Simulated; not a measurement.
# Li2 (singlet): correlated methods under varied settings, part 2 of 2

Gaussian basis; the settings change from run to run.

## (8) CCSDT(Q) on UHF/def2-mTZVP

Contents of in.yaml:

```yaml
crystal:
  periodic: [false, false, false]
  atoms:
    - {symbol: Li, position_ang: [0.000000, 0.000000, 0.000000]}
    - {symbol: Li, position_ang: [0.000000, 0.000000, 3.117600]}
basis:
  gaussian: {orbitals: def2-mTZVP}
magnetization: {spin_polarized: true, initial_magnetization: 0}
correlation: {method: ccsdt_q, electrons: outside_noble_gas}
scf: {lower_state_search: full}
```

On the command line:

```bash
dft run in.yaml --threads 1 --pin off --events-out ev --progress --plain --max-ram 2393MiB
```

Output:

```text
Functional definition: HF
  name "HF"
  cite "Fock, Z. Phys. 61, 126 (1930) doi:10.1007/BF01340294"
  parent pbe
  exchange = exact_x
  correlation = 0
255 factors; integrals over basis functions are off by at most 2.0e-7 eV
mean field evaluation 1: about -404.5655 eV, gradient 9.4e-1 eV
mean field evaluation 2: about -404.5621 eV, gradient 9.6e-1 eV
mean field evaluation 4: about -404.5888 eV, gradient 2.4e-2 eV
mean field evaluation 8: about -404.5887 eV, gradient 2.8e-6 eV
mean field evaluation 16: about -404.6905 eV, gradient 2.4e-2 eV
mean field evaluation 32: about -404.5655 eV, gradient 9.4e-1 eV
mean field evaluation 64: about -404.6906 eV, gradient 1.0e-4 eV
mean field evaluation 96: about -404.6906 eV, gradient 5.4e-4 eV
mean field evaluation 128: about -403.6125 eV, gradient 3.8e-3 eV
mean field evaluation 160: about -401.7687 eV, gradient 1.7e0 eV
mean field evaluation 192: about -403.6123 eV, gradient 9.7e-2 eV
mean field evaluation 224: about -401.5375 eV, gradient 8.1e-4 eV
mean field evaluation 256: about -401.2833 eV, gradient 1.1e-1 eV
mean field -404.69055079 eV, -14.8721034323 hartree, gradient 2.3e-6 eV, S^2 0.496656; 13 other end points of the search recorded, 0 dependent functions left out
determinant -404.69055079 eV, -14.8721034323 hartree, with singles and doubles -405.16566914 eV, -14.8895637096 hartree
determinant -403.61249032 eV, -14.8324854409 hartree, with singles and doubles -404.13754377 eV, -14.8517807992 hartree
determinant -401.53749603 eV, -14.7562308071 hartree, with singles and doubles -402.59579045 eV, -14.7951224097 hartree
determinant -401.30441304 eV, -14.7476651653 hartree, with singles and doubles -401.86725221 eV, -14.7683491231 hartree
determinant -404.58868209 eV, -14.8683598267 hartree, with singles and doubles -405.19115913 eV, -14.8905004497 hartree
determinant -404.69055079 eV, -14.8721034323 hartree, with singles and doubles -405.18893908 eV, -14.8904188644 hartree
determinant -404.58868209 eV, -14.8683598267 hartree, with singles and doubles -405.18976370 eV, -14.8904491686 hartree
2 core orbitals not correlated: weight in the atoms' cores, before any rotation towards them, 1.000 or more for the frozen orbitals, at most 0.000 for the correlated occupied ones
reference -404.58868209 eV, -14.8683598267 hartree; 1, 1 occupied and 13, 13 virtual orbitals, 255 factors
second order -0.36507992 eV of doubles, -0.00000000 eV of singles
cycle   1  -0.48450569 eV  change   -1.2e-1 eV  update   6.4e-2
cycle   2  -0.58859728 eV  change   -1.0e-1 eV  update   3.5e-2
cycle   3  -0.59829517 eV  change   -9.7e-3 eV  update   8.7e-3
cycle   4  -0.60225245 eV  change   -4.0e-3 eV  update   2.7e-3
cycle   5  -0.60071527 eV  change    1.5e-3 eV  update   1.1e-3
cycle   6  -0.60123642 eV  change   -5.2e-4 eV  update   2.7e-4
cycle   7  -0.60105409 eV  change    1.8e-4 eV  update   7.0e-5
cycle   8  -0.60106826 eV  change   -1.4e-5 eV  update   2.2e-5
cycle   9  -0.60108301 eV  change   -1.5e-5 eV  update   4.4e-6
cycle  10  -0.60108100 eV  change    2.0e-6 eV  update   7.7e-7
cycle  11  -0.60108140 eV  change   -4.0e-7 eV  update   2.5e-7
cycle  12  -0.60108148 eV  change   -8.0e-8 eV  update   5.2e-8
perturbative correction 0.00000000 eV, 0.0000000000 hartree
Total energy: -405.18976357 eV, -14.8904491637 hartree
```

Wall time 0.76 s (1 thread of Arm Neoverse V2, shared host).

From the report: ⟨S²⟩ of the determinant 0.000 (pure singlet: 0.00); correlation -0.6011 eV; T1 0.029; largest double amplitude 0.17.

## (9) CCSD/cc-pVDZ

Contents of in.yaml:

```yaml
crystal:
  periodic: [false, false, false]
  atoms:
    - {symbol: Li, position_ang: [0.000000, 0.000000, 0.000000]}
    - {symbol: Li, position_ang: [0.000000, 0.000000, 3.117600]}
basis:
  gaussian: {orbitals: cc-pVDZ}
magnetization: {spin_polarized: false}
hamiltonian: {xc: {name: PBE0}}
correlation: {method: ccsd, electrons: all}
scf: {omitted_lower_state_checks: [cluster_reference]}
```

Same command.

Output:

```text
Functional definition: PBE0
  name "PBE0"
  cite "Adamo & Barone, J. Chem. Phys. 110, 6158 (1999) doi:10.1063/1.478522"
  cite "Perdew, Burke & Ernzerhof, Phys. Rev. Lett. 77, 3865 (1996) doi:10.1103/PhysRevLett.77.3865"
  parent pbe
  parameter a = 0.25
  parameter kappa = 0.804
  parameter beta = 0.06672455060314922
  exchange = (1 - a)*pbe_x(kappa = kappa, mu = beta*pi^2/3) + a*exact_x
  correlation = pbe_c(beta = beta)
these checks for a lower state are left out or cut short: cluster_reference
260 factors; integrals over basis functions are off by at most 7.2e-4 eV
mean field evaluation 1: about -407.0184 eV, gradient 2.2e0 eV
mean field evaluation 2: about -407.0183 eV, gradient 2.1e0 eV
mean field evaluation 4: about -407.0762 eV, gradient 2.5e-2 eV
mean field evaluation 8: about -407.0761 eV, gradient 4.1e-4 eV
mean field -407.07612644 eV, -14.9597717207 hartree, gradient 1.3e-6 eV, S^2 0.000000; 0 other end points of the search recorded, 0 dependent functions left out
reference -404.54883330 eV, -14.8668954109 hartree; 3, 3 occupied and 25, 25 virtual orbitals, 260 factors
second order -0.54039730 eV of doubles, -0.02178633 eV of singles
cycle   1  -0.70638489 eV  change   -1.4e-1 eV  update   7.0e-2
cycle   2  -0.83759943 eV  change   -1.3e-1 eV  update   3.8e-2
cycle   3  -0.84317884 eV  change   -5.6e-3 eV  update   7.9e-3
cycle   4  -0.84815803 eV  change   -5.0e-3 eV  update   3.7e-3
cycle   5  -0.84803622 eV  change    1.2e-4 eV  update   9.9e-4
cycle   6  -0.84788641 eV  change    1.5e-4 eV  update   2.7e-4
cycle   7  -0.84796112 eV  change   -7.5e-5 eV  update   1.1e-4
cycle   8  -0.84796895 eV  change   -7.8e-6 eV  update   5.3e-5
cycle   9  -0.84795322 eV  change    1.6e-5 eV  update   1.9e-5
cycle  10  -0.84796259 eV  change   -9.4e-6 eV  update   6.3e-6
cycle  11  -0.84796237 eV  change    2.2e-7 eV  update   2.1e-6
Total energy: -405.39679567 eV, -14.8980574532 hartree
Checks for a lower state left out: cluster_reference
```

Run time: 0.57 s. Hardware: 1 thread of Arm Neoverse V2, shared host.

From the report: correlation -0.8480 eV; T1 0.007; largest double amplitude 0.11. The orbitals are Kohn-Sham ones, so correlation energy and T1 don't compare with those on Hartree-Fock orbitals.

## (10) MRCISD+Q(relaxed)(2,7)/pcseg-2

Contents of in.yaml:

```yaml
crystal:
  periodic: [false, false, false]
  atoms:
    - {symbol: Li, position_ang: [0.000000, 0.000000, 0.000000]}
    - {symbol: Li, position_ang: [0.000000, 0.000000, 3.117600]}
basis:
  gaussian: {orbitals: pcseg-2}
correlation: {method: fic_mrcisd_q_relaxed, electrons: outside_noble_gas, active_space: {window: {electrons: 2, orbitals: 7}, states: [{multiplicity: 1, weights: [1, 1, 0.5]}]}}
```

Launched as before.

Output:

```text
Functional definition: HF
  name "HF"
  cite "Fock, Z. Phys. 61, 126 (1930) doi:10.1007/BF01340294"
  parent pbe
  exchange = exact_x
  correlation = 0
533 factors; integrals over basis functions are off by at most 1.8e-7 eV
mean field evaluation 1: about -404.4703 eV, gradient 1.6e0 eV
mean field evaluation 2: about -404.4705 eV, gradient 1.6e0 eV
mean field evaluation 4: about -404.5085 eV, gradient 6.5e-2 eV
mean field evaluation 8: about -404.5085 eV, gradient 2.1e-6 eV
mean field -404.50847707 eV, -14.8654123468 hartree, gradient 2.5e-7 eV, S^2 0.000000; 0 other end points of the search recorded, 0 dependent functions left out; unrestricted orbitals would lower it
reference -404.50847707 eV, -14.8654123468 hartree; 3, 3 occupied and 27, 27 virtual orbitals, 533 factors
state -405.20424407 eV, -14.8909813123 hartree
state -403.43613915 eV, -14.8260046551 hartree
state -402.67834681 eV, -14.7981563001 hartree
contracted CI cycle   1: correlation 0.00000000 eV, 0.0000000000 hartree, residual 4.55e-1 eV
contracted CI cycle   2: correlation -0.00696335 eV, -0.0002558985 hartree, residual 1.10e-1 eV
contracted CI cycle   3: correlation -0.00744483 eV, -0.0002735924 hartree, residual 4.42e-2 eV
contracted CI cycle   4: correlation -0.00755754 eV, -0.0002777343 hartree, residual 2.59e-2 eV
contracted CI cycle   5: correlation -0.00758857 eV, -0.0002788747 hartree, residual 1.02e-2 eV
contracted CI cycle   6: correlation -0.00759360 eV, -0.0002790596 hartree, residual 4.25e-3 eV
contracted CI cycle   7: correlation -0.00759458 eV, -0.0002790957 hartree, residual 2.00e-3 eV
contracted CI cycle   8: correlation -0.00759478 eV, -0.0002791030 hartree, residual 6.64e-4 eV
state -405.20424407 eV, -14.8909813123 hartree; corrected -405.21184273 eV, -14.8912605577 hartree
contracted CI cycle   1: correlation 0.00000000 eV, 0.0000000000 hartree, residual 1.18e0 eV
contracted CI cycle   2: correlation -0.13463973 eV, -0.0049479188 hartree, residual 4.66e-1 eV
contracted CI cycle   3: correlation -0.15193752 eV, -0.0055836008 hartree, residual 2.29e-1 eV
contracted CI cycle   4: correlation -0.15555785 eV, -0.0057166456 hartree, residual 9.69e-2 eV
contracted CI cycle   5: correlation -0.15619703 eV, -0.0057401349 hartree, residual 2.70e-2 eV
contracted CI cycle   6: correlation -0.15623915 eV, -0.0057416829 hartree, residual 1.08e-2 eV
contracted CI cycle   7: correlation -0.15624653 eV, -0.0057419539 hartree, residual 3.56e-3 eV
contracted CI cycle   8: correlation -0.15624722 eV, -0.0057419794 hartree, residual 1.17e-3 eV
contracted CI cycle   9: correlation -0.15624732 eV, -0.0057419829 hartree, residual 3.09e-4 eV
state -403.43613915 eV, -14.8260046551 hartree; corrected -403.59630898 eV, -14.8318907875 hartree
contracted CI cycle   1: correlation -0.00000000 eV, -0.0000000000 hartree, residual 8.00e-1 eV
contracted CI cycle   2: correlation -0.03986136 eV, -0.0014648781 hartree, residual 2.85e-1 eV
contracted CI cycle   3: correlation -0.04938049 eV, -0.0018146994 hartree, residual 2.25e-1 eV
contracted CI cycle   4: correlation -0.04950407 eV, -0.0018192409 hartree, residual 2.79e-1 eV
contracted CI cycle   5: correlation -0.04776422 eV, -0.0017553027 hartree, residual 7.62e-2 eV
contracted CI cycle   6: correlation -0.04817264 eV, -0.0017703118 hartree, residual 3.51e-2 eV
contracted CI cycle   7: correlation -0.04824603 eV, -0.0017730089 hartree, residual 9.64e-3 eV
contracted CI cycle   8: correlation -0.04825259 eV, -0.0017732501 hartree, residual 5.79e-3 eV
contracted CI cycle   9: correlation -0.04825440 eV, -0.0017733165 hartree, residual 4.28e-3 eV
contracted CI cycle  10: correlation -0.04825439 eV, -0.0017733161 hartree, residual 4.02e-3 eV
contracted CI cycle  11: correlation -0.04825531 eV, -0.0017733498 hartree, residual 2.45e-3 eV
contracted CI cycle  12: correlation -0.04825577 eV, -0.0017733669 hartree, residual 1.10e-3 eV
contracted CI cycle  13: correlation -0.04825585 eV, -0.0017733697 hartree, residual 6.58e-4 eV
state -402.67834681 eV, -14.7981563001 hartree; corrected -402.72687615 eV, -14.7999397204 hartree
state -405.09065569 eV, -14.8868070164 hartree
state -403.50866130 eV, -14.8286697948 hartree
state -402.60948158 eV, -14.7956255495 hartree
contracted CI cycle   1: correlation 0.00000000 eV, 0.0000000000 hartree, residual 1.07e0 eV
contracted CI cycle   2: correlation -0.09044373 eV, -0.0033237459 hartree, residual 6.87e-1 eV
contracted CI cycle   3: correlation -0.10992050 eV, -0.0040395038 hartree, residual 3.62e-1 eV
contracted CI cycle   4: correlation -0.11877506 eV, -0.0043649031 hartree, residual 1.97e-1 eV
contracted CI cycle   5: correlation -0.12064186 eV, -0.0044335067 hartree, residual 8.38e-2 eV
contracted CI cycle   6: correlation -0.12103861 eV, -0.0044480868 hartree, residual 4.04e-2 eV
contracted CI cycle   7: correlation -0.12113491 eV, -0.0044516260 hartree, residual 1.79e-2 eV
contracted CI cycle   8: correlation -0.12114967 eV, -0.0044521683 hartree, residual 7.27e-3 eV
contracted CI cycle   9: correlation -0.12115218 eV, -0.0044522607 hartree, residual 1.92e-3 eV
contracted CI cycle  10: correlation -0.12115231 eV, -0.0044522652 hartree, residual 8.39e-4 eV
contracted CI cycle  11: correlation -0.12115234 eV, -0.0044522665 hartree, residual 3.17e-4 eV
state -405.09065569 eV, -14.8868070164 hartree; corrected -405.21435053 eV, -14.8913527179 hartree
contracted CI cycle   1: correlation 0.00000000 eV, 0.0000000000 hartree, residual 8.91e-1 eV
contracted CI cycle   2: correlation -0.06138301 eV, -0.0022557839 hartree, residual 5.11e-1 eV
contracted CI cycle   3: correlation -0.07749532 eV, -0.0028479005 hartree, residual 2.62e-1 eV
contracted CI cycle   4: correlation -0.08278797 eV, -0.0030424016 hartree, residual 1.25e-1 eV
contracted CI cycle   5: correlation -0.08365670 eV, -0.0030743271 hartree, residual 3.97e-2 eV
contracted CI cycle   6: correlation -0.08372432 eV, -0.0030768121 hartree, residual 1.08e-2 eV
contracted CI cycle   7: correlation -0.08373117 eV, -0.0030770637 hartree, residual 3.28e-3 eV
contracted CI cycle   8: correlation -0.08373176 eV, -0.0030770854 hartree, residual 1.11e-3 eV
contracted CI cycle   9: correlation -0.08373184 eV, -0.0030770884 hartree, residual 4.89e-4 eV
state -403.50866130 eV, -14.8286697948 hartree; corrected -403.59348344 eV, -14.8317869508 hartree
contracted CI cycle   1: correlation 0.00000000 eV, 0.0000000000 hartree, residual 1.12e0 eV
contracted CI cycle   2: correlation -0.07968627 eV, -0.0029284165 hartree, residual 5.22e-1 eV
contracted CI cycle   3: correlation -0.10619025 eV, -0.0039024198 hartree, residual 5.68e-1 eV
contracted CI cycle   4: correlation -0.10796128 eV, -0.0039675038 hartree, residual 4.58e-1 eV
contracted CI cycle   5: correlation -0.10552611 eV, -0.0038780128 hartree, residual 2.43e-1 eV
contracted CI cycle   6: correlation -0.11262567 eV, -0.0041389169 hartree, residual 1.76e-1 eV
contracted CI cycle   7: correlation -0.11535629 eV, -0.0042392655 hartree, residual 1.24e-1 eV
contracted CI cycle   8: correlation -0.11682884 eV, -0.0042933806 hartree, residual 8.32e-2 eV
contracted CI cycle   9: correlation -0.11695330 eV, -0.0042979546 hartree, residual 6.33e-2 eV
contracted CI cycle  10: correlation -0.11695327 eV, -0.0042979533 hartree, residual 6.42e-2 eV
contracted CI cycle  11: correlation -0.11710146 eV, -0.0043033993 hartree, residual 2.46e-2 eV
contracted CI cycle  12: correlation -0.11714096 eV, -0.0043048508 hartree, residual 1.67e-2 eV
contracted CI cycle  13: correlation -0.11715932 eV, -0.0043055257 hartree, residual 1.24e-2 eV
contracted CI cycle  14: correlation -0.11716098 eV, -0.0043055868 hartree, residual 1.02e-2 eV
contracted CI cycle  15: correlation -0.11715871 eV, -0.0043055032 hartree, residual 3.41e-3 eV
contracted CI cycle  16: correlation -0.11715932 eV, -0.0043055256 hartree, residual 1.49e-3 eV
contracted CI cycle  17: correlation -0.11715950 eV, -0.0043055321 hartree, residual 8.16e-4 eV
contracted CI cycle  18: correlation -0.11715948 eV, -0.0043055315 hartree, residual 2.25e-3 eV
contracted CI cycle  19: correlation -0.11715949 eV, -0.0043055318 hartree, residual 1.42e-3 eV
contracted CI cycle  20: correlation -0.11715954 eV, -0.0043055337 hartree, residual 2.63e-4 eV
state -402.60948158 eV, -14.7956255495 hartree; corrected -402.72962549 eV, -14.8000407569 hartree
state -405.09065569 eV, -14.8868070164 hartree; corrected -405.21435053 eV, -14.8913527179 hartree
state -403.50866130 eV, -14.8286697948 hartree; corrected -403.59348344 eV, -14.8317869508 hartree
state -402.60948158 eV, -14.7956255495 hartree; corrected -402.72962549 eV, -14.8000407569 hartree
WARN: the results are in doubt because another end's mean lies 0.030 eV lower, and its corrected mean 0.000 eV higher
Total energy: -404.06905869 eV, -14.8492640189 hartree
In doubt: another end's mean lies 0.030 eV lower, and its corrected mean 0.000 eV higher
```

It took 4.2 s on 1 thread of Arm Neoverse V2, shared host.

From the report: 15 determinants; active occupations (of the averaged states) 1.23, 0.51, 0.19, 0.03, 0.02, 0.01, 0.00. Mind the lines of doubt at the end of the log.

## (11) The runs in one table

 † marks a result that the program doubts.

```csv
level,correlated,functions,energy (eV),time
"CASCI(2,6)/def2-mTZVP",,16,-405.0576,0.09 s
HF/cc-pVTZ-DK,,60,-404.6494,0.09 s
CCSDT(Q) on UHF/def2-TZVP,outside noble gas,28,-405.2856,1 s
CCSD(T) on RHF/x2c-TZVPPall,outside noble gas,38,-405.4236,0.27 s
"MRCISD+Q(2,4)/def2-SVP (lowest root of an average)",all,18,-405.0475,0.33 s
BCCD(T)/def2-SVP (on PBE orbitals),outside noble gas,18,-404.8679,0.97 s
CCSDT(Q) on UHF/def2-mTZVP,outside noble gas,16,-405.1898,0.76 s
CCSD/cc-pVDZ (on PBE0 orbitals),all,28,-405.3968,0.57 s
"MRCISD+Q(relaxed)(2,7)/pcseg-2 (mean of several states) †",outside noble gas,30,-404.0691,4.2 s
```

## (12) Results

This closing draws on all 2 parts.

```
quantity                                                             value
    runs                                                                 9
quickest                                     CASCI(2,6)/def2-mTZVP, 0.09 s
 slowest  MRCISD+Q(relaxed)(2,7)/pcseg-2 (mean of several states) †, 4.2 s
```

In words: Total energies in different bases, with other cores or another treatment of relativity can't be set against each other. MRCISD+Q(relaxed)(2,7)/pcseg-2 (mean of several states) † took 47 times as long as CASCI(2,6)/def2-mTZVP; the jobs differ in more than the method.
